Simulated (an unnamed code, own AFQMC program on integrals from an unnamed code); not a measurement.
# BSi (doublet): AFQMC on the coupled-cluster ladder at distance Si1–B2 = 6.420 Å, 6-31G

Aim: compute BSi (doublet) with auxiliary-field quantum Monte Carlo on the same integrals as coupled cluster, and set the energies side by side.

Program: unnamed code, Gaussian basis, and an in-house AFQMC program on its integrals; all values are calculated. Level of theory: 6-31G, frozen cores. These are calculated values, not measurements.

To be run: Full CI; PBE (unrestricted); r2SCAN (unrestricted); PBE0 (unrestricted); B3LYP (unrestricted); wB97M-V (unrestricted); B2PLYP (unrestricted); CCSD(T) on UHF; Full CI; Full CI (quartet); CCSDT(Q) on UHF; CCSDTQ on UHF; Phaseless AFQMC, CISD trial on UHF; Free-projection AFQMC, single-determinant trial on UHF; Full CI; CCSDTQ on ROHF; Phaseless AFQMC, CISD trial on ROHF; Free-projection AFQMC, single-determinant trial on ROHF.

10 further runs of the same task are left out: 2 for a known fault of the program, 8 that didn't finish.

## 1. The geometry

The geometry derives from a PBE0/def2-TZVP stationary point (not a proven minimum). One bond is set to the value named and the two fragments are kept rigid.

2 atoms, charge 0, spin multiplicity 2.

Atoms are counted from 1 here; the program's logs count them from 0.

No contacts short enough for the rule that draws bonds.

## 2. Full CI

Input file in.yaml:

```yaml
crystal:
  periodic: [false, false, false]
  atoms:
    - {symbol: Si, position_ang: [0.000000, 0.000000, 0.000000]}
    - {symbol: B, position_ang: [0.000000, 0.000000, 6.420000]}
basis:
  gaussian: {orbitals: 6-31G}
magnetization: {spin_polarized: false, initial_magnetization: 1}
correlation: {method: fci, electrons: outside_noble_gas}
```

Launch:

```console
$ dft run in.yaml --threads 1 --pin off --events-out ev --progress --plain --max-ram 24576MiB --backend cuda --devices 0, --max-vram 18GiB
```

The log of the run (excerpt; [...] marks lines left out):

```text
Functional definition: HF
  name "HF"
  cite "Fock, Z. Phys. 61, 126 (1930) doi:10.1007/BF01340294"
  parent pbe
[...]
423 factors; integrals over basis functions are off by at most 4.5e-8 eV
[...]
mean field -8525.02060064 eV, -313.2887286071 hartree, gradient 5.0e-10 eV, S^2 0.750000; 19 other end points of the search recorded, 0 dependent functions left out
[...]
determinant -8525.02060064 eV, -313.2887286071 hartree, with singles and doubles -8527.26388335 eV, -313.3711677259 hartree
determinant -8525.02053110 eV, -313.2887260516 hartree, with singles and doubles -8527.25918827 eV, -313.3709951851 hartree
[...]
determinant -8525.01392854 eV, -313.2884834117 hartree, with singles and doubles -8527.28170303 eV, -313.3718225870 hartree
unrestricted determinant -8526.09420158 eV, -313.3281827138 hartree, S^2 1.7504
6 core orbitals not correlated: weight in the atoms' cores, before any rotation towards them, 1.000 or more for the frozen orbitals, at most 0.000 for the correlated occupied ones
reference -8525.02060064 eV, -313.2887286071 hartree; 4, 3 occupied and 12, 13 virtual orbitals, 423 factors
state -8528.43152072 eV, -313.4140776079 hartree
6 core orbitals not correlated: weight in the atoms' cores, before any rotation towards them, 1.000 or more for the frozen orbitals, at most 0.000 for the correlated occupied ones
state -8528.43298226 eV, -313.4141313187 hartree
Total energy: -8528.43298226 eV, -313.4141313187 hartree
```

Wall time 90 s (1 × NVIDIA H100 80GB HBM3 with 1 thread of AMD EPYC 7R13 (Zen 3), shared host); peak host memory 1.5 GiB.

From the report: 255,232 determinants, symmetry A2.

## 3. PBE (unrestricted)

Input file in.yaml:

```yaml
crystal:
  periodic: [false, false, false]
  atoms:
    - {symbol: Si, position_ang: [0.000000, 0.000000, 0.000000]}
    - {symbol: B, position_ang: [0.000000, 0.000000, 6.420000]}
basis:
  gaussian: {orbitals: 6-31G}
magnetization: {spin_polarized: true, initial_magnetization: 1}
hamiltonian: {xc: {name: PBE}}
output: {orbitals: {seedname: orbitals}}
```

Launch:

```console
$ dft run in.yaml --threads 1 --pin off --events-out ev --progress --plain --max-ram 8192MiB --backend cpu
```

The log of the run (excerpt; [...] marks lines left out):

```text
Functional definition: PBE
  name "PBE"
  cite "Perdew, Burke & Ernzerhof, Phys. Rev. Lett. 77, 3865 (1996) doi:10.1103/PhysRevLett.77.3865"
  parent pbe
[...]
266 factors; integrals over basis functions are off by at most 1.4e-4 eV
[...]
mean field -8538.88676507 eV, -313.7983007511 hartree, gradient 3.7e-6 eV, S^2 1.750057; 19 other end points of the search recorded, 0 dependent functions left out
reference -8538.88680423 eV, -313.7983021902 hartree; 10, 9 occupied and 12, 13 virtual orbitals, 266 factors
Total energy: -8538.88680423 eV, -313.7983021902 hartree
```

Run time: 11 s. Hardware: 1 thread of AMD EPYC 7R13 (Zen 3), shared host; peak memory 1.5 GiB.

From the report: ⟨S²⟩ of the determinant 1.750 (pure doublet: 0.75). The determinant is far from a pure spin state, so its energy mixes those of several spin states (harmless only where they are near-degenerate, as at dissociation).

## 4. r2SCAN (unrestricted)

in.yaml, as its differences from that of step 3:

```diff
@@ -8,3 +8,2 @@
 magnetization: {spin_polarized: true, initial_magnetization: 1}
-hamiltonian: {xc: {name: PBE}}
-output: {orbitals: {seedname: orbitals}}
+hamiltonian: {xc: {name: r2SCAN}}
```

Launched as before.

The log of the run (excerpt; [...] marks lines left out):

```text
Functional definition: r2SCAN
  name "r2SCAN"
  cite "Furness, Kaplan, Ning, Perdew & Sun, J. Phys. Chem. Lett. 11, 8208 (2020) doi:10.1021/acs.jpclett.0c02405"
  cite "Furness, Kaplan, Ning, Perdew & Sun, J. Phys. Chem. Lett. 11, 9248 (2020) doi:10.1021/acs.jpclett.0c03077"
  parent r2scan
[...]
266 factors; integrals over basis functions are off by at most 1.4e-4 eV
[...]
mean field -8542.83426262 eV, -313.9433686103 hartree, gradient 2.1e-6 eV, S^2 1.750372; 18 other end points of the search recorded, 0 dependent functions left out
reference -8542.83427564 eV, -313.9433690887 hartree; 10, 9 occupied and 12, 13 virtual orbitals, 266 factors
Total energy: -8542.83427564 eV, -313.9433690887 hartree
```

Wall time 19 s (1 thread of AMD EPYC 7R13 (Zen 3), shared host); peak memory 1.5 GiB.

From the report: ⟨S²⟩ of the determinant 1.750 (pure doublet: 0.75). The determinant is far from a pure spin state, so its energy mixes those of several spin states (harmless only where they are near-degenerate, as at dissociation).

## 5. PBE0 (unrestricted)

in.yaml, as its differences from that of step 4:

```diff
@@ -8,2 +8,3 @@
 magnetization: {spin_polarized: true, initial_magnetization: 1}
-hamiltonian: {xc: {name: r2SCAN}}
+hamiltonian: {xc: {name: PBE0}}
+output: {orbitals: {seedname: orbitals}}
```

The command is unchanged.

The log of the run (excerpt; [...] marks lines left out):

```text
Functional definition: PBE0
  name "PBE0"
  cite "Adamo & Barone, J. Chem. Phys. 110, 6158 (1999) doi:10.1063/1.478522"
  cite "Perdew, Burke & Ernzerhof, Phys. Rev. Lett. 77, 3865 (1996) doi:10.1103/PhysRevLett.77.3865"
  parent pbe
[...]
266 factors; integrals over basis functions are off by at most 1.4e-4 eV
[...]
mean field -8539.89555106 eV, -313.8353729525 hartree, gradient 1.7e-6 eV, S^2 1.750082; 6 other end points of the search recorded, 0 dependent functions left out
reference -8539.89558058 eV, -313.8353740373 hartree; 10, 9 occupied and 12, 13 virtual orbitals, 266 factors
Total energy: -8539.89558058 eV, -313.8353740373 hartree
```

Run time: 4.2 s. Hardware: 1 thread of AMD EPYC 7R13 (Zen 3), shared host; peak memory 1.5 GiB.

From the report: ⟨S²⟩ of the determinant 1.750 (pure doublet: 0.75). The determinant is far from a pure spin state, so its energy mixes those of several spin states (harmless only where they are near-degenerate, as at dissociation).

## 6. B3LYP (unrestricted)

in.yaml, as its differences from that of step 5:

```diff
@@ -8,3 +8,2 @@
 magnetization: {spin_polarized: true, initial_magnetization: 1}
-hamiltonian: {xc: {name: PBE0}}
-output: {orbitals: {seedname: orbitals}}
+hamiltonian: {xc: {name: B3LYP}}
```

Same command.

The log of the run (excerpt; [...] marks lines left out):

```text
Functional definition: B3LYP
  name "B3LYP"
  cite "Stephens, Devlin, Chabalowski & Frisch, J. Phys. Chem. 98, 11623 (1994) doi:10.1021/j100096a001"
  cite "Becke, Phys. Rev. A 38, 3098 (1988) doi:10.1103/PhysRevA.38.3098"
  cite "Lee, Yang & Parr, Phys. Rev. B 37, 785 (1988) doi:10.1103/PhysRevB.37.785"
  cite "Vosko, Wilk & Nusair, Can. J. Phys. 58, 1200 (1980) doi:10.1139/p80-159"
[...]
266 factors; integrals over basis functions are off by at most 1.4e-4 eV
[...]
mean field -8544.97089117 eV, -314.0218882611 hartree, gradient 4.6e-7 eV, S^2 1.750287; 7 other end points of the search recorded, 0 dependent functions left out
reference -8544.97114369 eV, -314.0218975413 hartree; 10, 9 occupied and 12, 13 virtual orbitals, 266 factors
Total energy: -8544.97114369 eV, -314.0218975413 hartree
```

Wall time 4.4 s (1 thread of AMD EPYC 7R13 (Zen 3), shared host); peak memory 1.5 GiB.

From the report: ⟨S²⟩ of the determinant 1.750 (pure doublet: 0.75). The determinant is far from a pure spin state, so its energy mixes those of several spin states (harmless only where they are near-degenerate, as at dissociation).

## 7. wB97M-V (unrestricted)

in.yaml, as its differences from that of step 6:

```diff
@@ -8,2 +8,3 @@
 magnetization: {spin_polarized: true, initial_magnetization: 1}
-hamiltonian: {xc: {name: B3LYP}}
+hamiltonian: {xc: {name: wB97M-V}}
+output: {orbitals: {seedname: orbitals}}
```

Launched as before.

The log of the run (excerpt; [...] marks lines left out):

```text
Functional definition: wB97M-V
  name "wB97M-V"
  cite "Mardirossian & Head-Gordon, J. Chem. Phys. 144, 214110 (2016) doi:10.1063/1.4952647"
  cite "Becke, J. Chem. Phys. 107, 8554 (1997) doi:10.1063/1.475007"
  cite "Vydrov & Van Voorhis, J. Chem. Phys. 133, 244103 (2010) doi:10.1063/1.3521275"
  # Of w^i u^j: cxij and so on, Table III.
[...]
  gx(w, u) = 1 - cx + cx01*u + cx10*w
[...]
266 factors; integrals over basis functions are off by at most 1.4e-4 eV
103 factors; integrals over basis functions are off by at most 1.3e-5 eV
[...]
mean field -8543.53485812 eV, -313.9691150200 hartree, gradient 7.8e-6 eV, S^2 1.750224; 8 other end points of the search recorded, 0 dependent functions left out
reference -8543.53489690 eV, -313.9691164452 hartree; 10, 9 occupied and 12, 13 virtual orbitals, 266 factors
Total energy: -8543.53489690 eV, -313.9691164452 hartree
```

It took 26 s on 1 thread of AMD EPYC 7R13 (Zen 3), shared host; peak memory 1.5 GiB.

From the report: ⟨S²⟩ of the determinant 1.750 (pure doublet: 0.75). The determinant is far from a pure spin state, so its energy mixes those of several spin states (harmless only where they are near-degenerate, as at dissociation).

## 8. B2PLYP (unrestricted)

in.yaml, as its differences from that of step 7:

```diff
@@ -8,3 +8,3 @@
 magnetization: {spin_polarized: true, initial_magnetization: 1}
-hamiltonian: {xc: {name: wB97M-V}}
-output: {orbitals: {seedname: orbitals}}
+hamiltonian: {xc: {name: B2PLYP}}
+correlation: {electrons: outside_noble_gas}
```

The command is unchanged.

The log of the run (excerpt; [...] marks lines left out):

```text
Functional definition: B2PLYP
  name "B2PLYP"
  cite "Grimme, J. Chem. Phys. 124, 034108 (2006) doi:10.1063/1.2148954"
  cite "Becke, Phys. Rev. A 38, 3098 (1988) doi:10.1103/PhysRevA.38.3098"
  cite "Lee, Yang & Parr, Phys. Rev. B 37, 785 (1988) doi:10.1103/PhysRevB.37.785"
[...]
266 factors; integrals over basis functions are off by at most 1.4e-4 eV
[...]
mean field -8539.50583555 eV, -313.8210511714 hartree, gradient 2.4e-10 eV, S^2 1.750316; 12 other end points of the search recorded, 0 dependent functions left out
6 core orbitals not correlated: weight in the atoms' cores, before any rotation towards them, 1.000 or more for the frozen orbitals, at most 0.000 for the correlated occupied ones
reference -8539.50599579 eV, -313.8210570604 hartree; 4, 3 occupied and 12, 13 virtual orbitals, 266 factors
second order -1.36236130 eV of doubles, -0.00000000 eV of singles
Total energy: -8539.87383334 eV, -313.8345748410 hartree
```

Run time: 6 s. Hardware: 1 thread of AMD EPYC 7R13 (Zen 3), shared host; peak memory 1.5 GiB.

From the report: ⟨S²⟩ of the determinant 1.750 (pure doublet: 0.75). The determinant is far from a pure spin state, so its energy mixes those of several spin states (harmless only where they are near-degenerate, as at dissociation).

## 9. CCSD(T) on UHF

in.yaml, as its differences from that of step 8:

```diff
@@ -8,3 +8,2 @@
 magnetization: {spin_polarized: true, initial_magnetization: 1}
-hamiltonian: {xc: {name: B2PLYP}}
-correlation: {electrons: outside_noble_gas}
+correlation: {method: ccsd_t, electrons: outside_noble_gas, hamiltonian_folder: ham}
```

Launch:

```console
$ dft run in.yaml --threads 1 --pin off --events-out ev --progress --plain --max-ram 24576MiB --backend cuda --devices 0, --max-vram 18GiB
```

The log of the run (excerpt; [...] marks lines left out):

```text
Functional definition: HF
  name "HF"
  cite "Fock, Z. Phys. 61, 126 (1930) doi:10.1007/BF01340294"
  parent pbe
[...]
266 factors; integrals over basis functions are off by at most 1.4e-4 eV
[...]
mean field -8526.63661750 eV, -313.3481161312 hartree, gradient 3.4e-11 eV, S^2 1.750440; 46 other end points of the search recorded, 0 dependent functions left out
[...]
6 core orbitals not correlated: weight in the atoms' cores, before any rotation towards them, 1.000 or more for the frozen orbitals, at most 0.000 for the correlated occupied ones
reference -8526.63661750 eV, -313.3481161312 hartree; 4, 3 occupied and 12, 13 virtual orbitals, 266 factors
second order -1.01961106 eV of doubles, -0.00000000 eV of singles
cycle   1  -1.77783473 eV  change    1.0e-6 eV  update   4.7e-6
perturbative correction -0.01240046 eV, -0.0004557084 hartree
Total energy: -8528.42685269 eV, -313.4139060610 hartree
```

It took 1.8 min on 1 × NVIDIA H100 80GB HBM3 with 1 thread of AMD EPYC 7R13 (Zen 3), shared host; peak host memory 1.5 GiB.

From the report: ⟨S²⟩ of the determinant 1.750 (pure doublet: 0.75); correlation -1.7902 eV; T1 0.005; largest double amplitude 0.15. The determinant is far from a pure spin state, so its energy mixes those of several spin states (harmless only where they are near-degenerate, as at dissociation).

This run also writes the integrals to the folder ham.

## 10. Full CI

Input file in.yaml:

```yaml
hamiltonian:
  integrals:
    folder: ../ham
correlation: {method: fci}
```

The command is unchanged.

The log of the run:

```text
Functional definition: HF
  name "HF"
  cite "Fock, Z. Phys. 61, 126 (1930) doi:10.1007/BF01340294"
  parent pbe
  exchange = exact_x
  correlation = 0
reference -8526.63661750 eV, -313.3481161312 hartree; 4, 3 occupied and 12, 13 virtual orbitals, 266 factors
state -8528.43464909 eV, -313.4141925735 hartree
Total energy: -8528.43464909 eV, -313.4141925735 hartree
```

Wall time 56 s (1 × NVIDIA H100 80GB HBM3 with 1 thread of AMD EPYC 7R13 (Zen 3), shared host); peak host memory 1.5 GiB.

From the report: 255,232 determinants.

## 11. Full CI (quartet)

Input file in.yaml:

```yaml
crystal:
  periodic: [false, false, false]
  atoms:
    - {symbol: Si, position_ang: [0.000000, 0.000000, 0.000000]}
    - {symbol: B, position_ang: [0.000000, 0.000000, 6.420000]}
basis:
  gaussian: {orbitals: 6-31G}
magnetization: {spin_polarized: false, initial_magnetization: 3}
correlation: {method: fci, electrons: outside_noble_gas}
```

The command is unchanged.

The log of the run (excerpt; [...] marks lines left out):

```text
Functional definition: HF
  name "HF"
  cite "Fock, Z. Phys. 61, 126 (1930) doi:10.1007/BF01340294"
  parent pbe
[...]
423 factors; integrals over basis functions are off by at most 4.5e-8 eV
[...]
mean field -8526.63258066 eV, -313.3479677803 hartree, gradient 3.9e-6 eV, S^2 3.750000; 23 other end points of the search recorded, 0 dependent functions left out
[...]
determinant -8526.62506772 eV, -313.3476916845 hartree, with singles and doubles -8528.40685089 eV, -313.4131710083 hartree
6 core orbitals not correlated: weight in the atoms' cores, before any rotation towards them, 1.000 or more for the frozen orbitals, at most 0.000 for the correlated occupied ones
reference -8526.63258066 eV, -313.3479677803 hartree; 5, 2 occupied and 11, 14 virtual orbitals, 423 factors
state -8528.43453865 eV, -313.4141885148 hartree
Total energy: -8528.43453865 eV, -313.4141885148 hartree
```

Wall time 62 s (1 × NVIDIA H100 80GB HBM3 with 1 thread of AMD EPYC 7R13 (Zen 3), shared host); peak host memory 1.5 GiB.

From the report: 132,480 determinants, symmetry A2.

## 12. CCSDT(Q) on UHF

Input file in.yaml:

```yaml
crystal:
  periodic: [false, false, false]
  atoms:
    - {symbol: Si, position_ang: [0.000000, 0.000000, 0.000000]}
    - {symbol: B, position_ang: [0.000000, 0.000000, 6.420000]}
basis:
  gaussian: {orbitals: 6-31G}
magnetization: {spin_polarized: true, initial_magnetization: 1}
correlation: {method: ccsdt_q, electrons: outside_noble_gas}
```

Same command.

The log of the run (excerpt; [...] marks lines left out):

```text
Functional definition: HF
  name "HF"
  cite "Fock, Z. Phys. 61, 126 (1930) doi:10.1007/BF01340294"
  parent pbe
[...]
423 factors; integrals over basis functions are off by at most 4.5e-8 eV
[...]
mean field -8526.63662135 eV, -313.3481162727 hartree, gradient 3.5e-11 eV, S^2 1.750440; 45 other end points of the search recorded, 0 dependent functions left out
[...]
reference -8526.63662135 eV, -313.3481162727 hartree; 4, 3 occupied and 12, 13 virtual orbitals, 423 factors
second order -1.01963761 eV of doubles, -0.00000000 eV of singles
cycle   1  -1.43652065 eV  change   -4.2e-1 eV  update   7.4e-2
[...]
cycle  87  -1.79645374 eV  change   -4.1e-9 eV  update   5.9e-7
perturbative correction -0.00013667 eV, -0.0000050226 hartree
Total energy: -8528.43321176 eV, -313.4141397527 hartree
```

Run time: 82 s. Hardware: 1 × NVIDIA H100 80GB HBM3 with 1 thread of AMD EPYC 7R13 (Zen 3), shared host; peak host memory 1.5 GiB.

From the report: ⟨S²⟩ of the determinant 1.750 (pure doublet: 0.75); correlation -1.7966 eV; T1 0.006; largest double amplitude 0.15. The determinant is far from a pure spin state, so its energy mixes those of several spin states (harmless only where they are near-degenerate, as at dissociation).

(Part 1 of 3 ends here.)
